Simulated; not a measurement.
# BH₂− (triplet): one geometry, many settings at scale of all distances = 1.479

What do other methods and options give for BH₂− (triplet) at this geometry, and how long do they take?

Method: the settings change from run to run; program: unnamed code, Gaussian basis.

17 further runs of the same task are left out: 12 that didn't finish, 5 set aside as unsound or not needed.

### Step 1. The system

The geometry derives from a PBE0/def2-TZVPD stationary point (not a proven minimum). All distances are scaled together.

3 atoms, charge -1, spin multiplicity 3.

Atoms are counted from 1 here; the program's logs count them from 0.

No contacts short enough for the rule that draws bonds.

### Step 2. CCSD/6-31++G**

in.yaml

```yaml
crystal:
  periodic: [false, false, false]
  atoms:
    - {symbol: B, position_ang: [0.000000, -0.121121, 0.000000]}
    - {symbol: H, position_ang: [0.000000, 0.649562, -1.613697]}
    - {symbol: H, position_ang: [0.000000, 0.649562, 1.613697]}
basis:
  gaussian: {orbitals: "6-31++G**"}
total_charge: -1
magnetization: {spin_polarized: true, initial_magnetization: 2}
hamiltonian: {xc: {name: PBE0}}
correlation: {method: ccsd, electrons: outside_noble_gas, diis_vectors: 4}
scf: {lower_state_search: off}
```

Launch:

```sh
$ dft run in.yaml --threads 1 --pin off --events-out ev --progress --plain --max-ram 2393MiB
```

The log of the run, cut to the lines that bear on the results:

```text
Functional definition: PBE0
  name "PBE0"
  cite "Adamo & Barone, J. Chem. Phys. 110, 6158 (1999) doi:10.1063/1.478522"
  cite "Perdew, Burke & Ernzerhof, Phys. Rev. Lett. 77, 3865 (1996) doi:10.1103/PhysRevLett.77.3865"
  parent pbe
[...]
279 factors; integrals over basis functions are off by at most 4.9e-4 eV
[...]
mean field -701.88245375 eV, -25.7937044222 hartree, gradient 3.2e-6 eV, S^2 2.003534; 0 other end points of the search recorded, 0 dependent functions left out
1 core orbitals not correlated: weight in the atoms' cores, before any rotation towards them, 1.000 or more for the frozen orbitals, at most 0.000 for the correlated occupied ones
reference -697.00910760 eV, -25.6146122545 hartree; 4, 2 occupied and 26, 28 virtual orbitals, 279 factors
second order -2.33400816 eV of doubles, -0.11049077 eV of singles
cycle   1  -2.72013350 eV  change   -2.8e-1 eV  update   6.8e-2
[...]
cycle  13  -2.95721414 eV  change   -3.9e-6 eV  update   5.2e-6
Total energy: -699.96632174 eV, -25.7232878696 hartree
Checks for a lower state left out: stability, starts, cluster_reference, orbital_swaps, neighbouring_geometries, increment
```

Wall time 0.45 s (1 thread of AMD EPYC 7R43, shared host).

From the report: ⟨S²⟩ of the determinant 2.004 (pure triplet: 2.00); correlation -2.9572 eV; T1 0.017; largest double amplitude 0.07. The orbitals are Kohn-Sham ones, so correlation energy and T1 don't compare with those on Hartree-Fock orbitals.

### Step 3. CCSD on ROHF/cc-pVTZ

in.yaml

```yaml
crystal:
  periodic: [false, false, false]
  atoms:
    - {symbol: B, position_ang: [0.000000, -0.121121, 0.000000]}
    - {symbol: H, position_ang: [0.000000, 0.649562, -1.613697]}
    - {symbol: H, position_ang: [0.000000, 0.649562, 1.613697]}
basis:
  gaussian: {orbitals: cc-pVTZ}
total_charge: -1
magnetization: {spin_polarized: false, initial_magnetization: 2}
correlation: {method: ccsd, electrons: valence}
scf: {lower_state_search: full}
output: {forces: true}
```

Same command.

The log of the run, cut to the lines that bear on the results:

```text
Functional definition: HF
  name "HF"
  cite "Fock, Z. Phys. 61, 126 (1930) doi:10.1007/BF01340294"
  parent pbe
[...]
325 factors; integrals over basis functions are off by at most 1.2e-3 eV
[...]
mean field -697.25104017 eV, -25.6235031125 hartree, gradient 1.8e-6 eV, S^2 2.000000; 5 other end points of the search recorded, 0 dependent functions left out
[...]
determinant -697.25104017 eV, -25.6235031125 hartree, with singles and doubles -700.83088721 eV, -25.7550600646 hartree
determinant -695.26236167 eV, -25.5504205258 hartree, with singles and doubles -699.05012573 eV, -25.6896182874 hartree
1 core orbitals not correlated: weight in the atoms' cores, before any rotation towards them, 1.000 or more for the frozen orbitals, at most 0.000 for the correlated occupied ones
reference -697.25104017 eV, -25.6235031125 hartree; 4, 2 occupied and 53, 55 virtual orbitals, 325 factors
second order -2.73138412 eV of doubles, -0.04684256 eV of singles
cycle   1  -3.47601915 eV  change   -2.1e-1 eV  update   2.0e-2
[...]
cycle  13  -3.50067034 eV  change   -1.7e-7 eV  update   3.5e-7
[...]
Total energy: -700.75171051 eV, -25.7521503746 hartree
Atom 0 at     0.000000    -0.121121     0.000000 Å, force    -0.000000     2.028076     0.000000 eV/Å
Atom 1 at     0.000000     0.649562    -1.613697 Å, force    -0.000000    -1.014038     2.688332 eV/Å
Atom 2 at     0.000000     0.649562     1.613697 Å, force     0.000000    -1.014038    -2.688332 eV/Å
Dipole moment:    -0.000000    -0.058997    -0.000000 e Å
```

Run time: 3 s. Hardware: 1 thread of AMD EPYC 7R43, shared host.

From the report: correlation -3.5007 eV; T1 0.033; largest double amplitude 0.06.

### Step 4. CCSD/def2-mTZVP

in.yaml: that of step 3 with these lines changed.

```diff
@@ -7,7 +7,7 @@
 basis:
-  gaussian: {orbitals: cc-pVTZ}
+  gaussian: {orbitals: def2-mTZVP}
 total_charge: -1
 magnetization: {spin_polarized: false, initial_magnetization: 2}
-correlation: {method: ccsd, electrons: valence}
-scf: {lower_state_search: full}
+hamiltonian: {xc: {name: PBE}}
+correlation: {method: ccsd, electrons: outside_noble_gas}
 output: {forces: true}
```

Same command.

The log of the run, cut to the lines that bear on the results:

```text
Functional definition: PBE
  name "PBE"
  cite "Perdew, Burke & Ernzerhof, Phys. Rev. Lett. 77, 3865 (1996) doi:10.1103/PhysRevLett.77.3865"
  parent pbe
[...]
247 factors; integrals over basis functions are off by at most 3.7e-4 eV
[...]
mean field -701.78749494 eV, -25.7902147502 hartree, gradient 1.8e-6 eV, S^2 2.000000; 3 other end points of the search recorded, 0 dependent functions left out
[...]
1 core orbitals not correlated: weight in the atoms' cores, before any rotation towards them, 1.000 or more for the frozen orbitals, at most 0.000 for the correlated occupied ones
reference -696.86454209 eV, -25.6092995702 hartree; 4, 2 occupied and 20, 22 virtual orbitals, 247 factors
second order -2.10833852 eV of doubles, -0.22684904 eV of singles
cycle   1  -2.59459093 eV  change   -2.7e-1 eV  update   7.6e-2
[...]
cycle  13  -2.86010598 eV  change    2.7e-6 eV  update   1.7e-6
[...]
Total energy: -699.72464808 eV, -25.7144065264 hartree
Atom 0 at     0.000000    -0.121121     0.000000 Å, force    -0.000000     1.938781     0.000000 eV/Å
Atom 1 at     0.000000     0.649562    -1.613697 Å, force    -0.000000    -0.969391     2.565626 eV/Å
Atom 2 at     0.000000     0.649562     1.613697 Å, force     0.000000    -0.969391    -2.565626 eV/Å
Dipole moment:    -0.000000    -0.026582     0.000000 e Å
```

It took 1.1 s on 1 thread of AMD EPYC 7R43, shared host.

From the report: correlation -2.8601 eV; T1 0.023; largest double amplitude 0.07. The orbitals are Kohn-Sham ones, so correlation energy and T1 don't compare with those on Hartree-Fock orbitals.

### Step 5. CCSDT(Q) on ROHF/cc-pVDZ

in.yaml

```yaml
crystal:
  periodic: [false, false, false]
  atoms:
    - {symbol: B, position_ang: [0.000000, -0.121121, 0.000000]}
    - {symbol: H, position_ang: [0.000000, 0.649562, -1.613697]}
    - {symbol: H, position_ang: [0.000000, 0.649562, 1.613697]}
basis:
  gaussian: {orbitals: cc-pVDZ}
total_charge: -1
magnetization: {spin_polarized: false, initial_magnetization: 2}
correlation: {method: ccsdt_q, electrons: outside_noble_gas}
scf: {omitted_lower_state_checks: [cluster_reference]}
```

Same command.

The log of the run, cut to the lines that bear on the results:

```text
Functional definition: HF
  name "HF"
  cite "Fock, Z. Phys. 61, 126 (1930) doi:10.1007/BF01340294"
  parent pbe
[...]
413 factors; integrals over basis functions are off by at most 1.4e-7 eV
[...]
mean field -697.02576286 eV, -25.6152243240 hartree, gradient 6.1e-6 eV, S^2 2.000000; 0 other end points of the search recorded, 0 dependent functions left out
1 core orbitals not correlated: weight in the atoms' cores, before any rotation towards them, 1.000 or more for the frozen orbitals, at most 0.000 for the correlated occupied ones
reference -697.02576286 eV, -25.6152243240 hartree; 4, 2 occupied and 19, 21 virtual orbitals, 413 factors
second order -2.21949585 eV of doubles, -0.04153478 eV of singles
cycle   1  -2.71768614 eV  change   -4.6e-1 eV  update   7.7e-2
[...]
cycle  18  -3.13508228 eV  change    3.7e-7 eV  update   1.7e-7
perturbative correction -0.00072990 eV, -0.0000268233 hartree
Total energy: -700.16157504 eV, -25.7304632962 hartree
Checks for a lower state left out: cluster_reference
```

Wall time 2.3 s (1 thread of AMD EPYC 7R43, shared host).

From the report: correlation -3.1358 eV; T1 0.029; largest double amplitude 0.09.

### Step 6. All runs side by side

Where basis and cores are those of an earlier FCI/6-31++G** run (-700.1563 eV), and the state is the same kind, the miss against it is given.

```
                            level         correlated  functions  energy (eV)  from FCI (meV)    time
CCSD/6-31++G** (on PBE0 orbitals)  outside noble gas         31    -699.9663           190.0  0.45 s
             CCSD on ROHF/cc-pVTZ            valence         58    -700.7517                     3 s
CCSD/def2-mTZVP (on PBE orbitals)  outside noble gas         25    -699.7246                   1.1 s
         CCSDT(Q) on ROHF/cc-pVDZ  outside noble gas         24    -700.1616                   2.3 s
```

### Step 7. Results

| quantity | value |
| --- | --- |
| runs | 4 |
| quickest | CCSD/6-31++G** (on PBE0 orbitals), 0.45 s |
| slowest | CCSD on ROHF/cc-pVTZ, 3 s |

Total energies in different bases, with other cores or another treatment of relativity can't be set against each other. CCSD on ROHF/cc-pVTZ took 7 times as long as CCSD/6-31++G** (on PBE0 orbitals); the jobs differ in more than the method. Cores frozen from Kohn-Sham orbitals shift the total energy.
